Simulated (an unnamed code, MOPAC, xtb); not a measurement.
The molecule NH, multiplicity 3 (the spin of the measured ground state).

Constants: fifth-degree fit in 1/R to seven points, most abundant isotopes. In def2 and cc sets the state is the lowest found near the PBE0 minimum, followed along R.

Run with the unnamed code (Gaussian orbitals); MOPAC for PM6 (differences of heats of formation); xtb for the GFN methods.  The GFN methods have no spin term and hold the electronic entropy of 300 K.

```tsv
level	r_e (Å)	ω_e (cm⁻¹)	B_e (cm⁻¹)	ω_e x_e (cm⁻¹)	D_e (eV)	dipole (D)
PM6	0.998	2775	18.0	15	-	-
GFN1-xTB	1.033	3281	16.8	56	-	-
GFN2-xTB	1.024	3284	17.1	100	-	-
SVWN5/def2-TZVPP	1.055	3148	16.1	70	4.12	1.57
PBE/def2-TZVPP	1.051	3172	16.2	71	3.82	1.52
r2SCAN/def2-TZVPP	1.041	3253	16.5	72	3.64	1.56
B97M-V/def2-TZVPP	1.034	3302	16.8	79	3.62	1.52
B3LYP/def2-TZVPP	1.041	3260	16.6	71	3.80	1.57
PBE0/def2-TZVPP	1.038	3312	16.6	69	3.68	1.58
BHLYP/def2-TZVPP	1.028	3408	17.0	70	3.61	1.62
CAM-B3LYP/def2-TZVPP	1.038	3303	16.6	69	3.76	1.61
wB97X-V/def2-TZVPP	1.040	3310	16.6	67	3.68	1.59
wB97M-V/def2-TZVPP	1.036	3334	16.7	69	3.68	1.59
B2PLYP/def2-TZVPP	1.036	3316	16.7	71	3.65	-
CCSD/aug-cc-pVTZ	1.037	3294	16.7	75	3.45	-
CCSD/def2-TZVPP	1.037	3299	16.7	77	3.41	-
CCSD/aug-cc-pVQZ	1.035	3312	16.7	77	3.51	-
CCSD/def2-QZVPP	1.035	3316	16.7	77	3.49	-
CCSD/aug-cc-pV5Z	1.035	3316	16.8	77	3.53	-
CCSD(T)/aug-cc-pVTZ	1.040	3264	16.6	77	3.49	-
CCSD(T)/def2-TZVPP	1.039	3271	16.6	79	3.45	-
CCSD(T)/aug-cc-pVQZ	1.038	3281	16.7	78	3.56	-
CCSD(T)/def2-QZVPP	1.037	3286	16.7	79	3.54	-
CCSD(T)/aug-cc-pV5Z	1.037	3285	16.7	78	3.57	-
CCSD(T)/CBS(def2-TZVPP, def2-QZVPP)	1.037	3293	16.7	79	-	-
CCSD(T)/CBS(aug-cc-pVQZ, aug-cc-pV5Z)	1.037	3287	16.7	78	-	-
```

D_e counts from each atom's lowest state at the same level, without counterpoise or zero-point energy.

Frozen-core correlation. CBS(a, b) extrapolates the correlation energy as X⁻³ and adds the Hartree–Fock energy of set b. The state that PM6 reach isn't checked.

Measured for the ground state: r_e 1.0362 Å [Huber and Herzberg (1979), NIST Chemistry WebBook]. ω_e 3282.7 cm-1, ω_e x_e 79.04 cm-1, B_e 16.668 cm-1, α_e 0.65038 cm-1 [Irikura, J. Phys. Chem. Ref. Data 36, 389 (2007)]. D_0 3.404 ± 0.1 eV [from 0 K enthalpies of formation in NIST CCCBDB]. dipole 1.39 D [compilation of Liu, Meijer and Pérez-Ríos].

The unnamed code is a quantum-chemistry and plane-wave program.
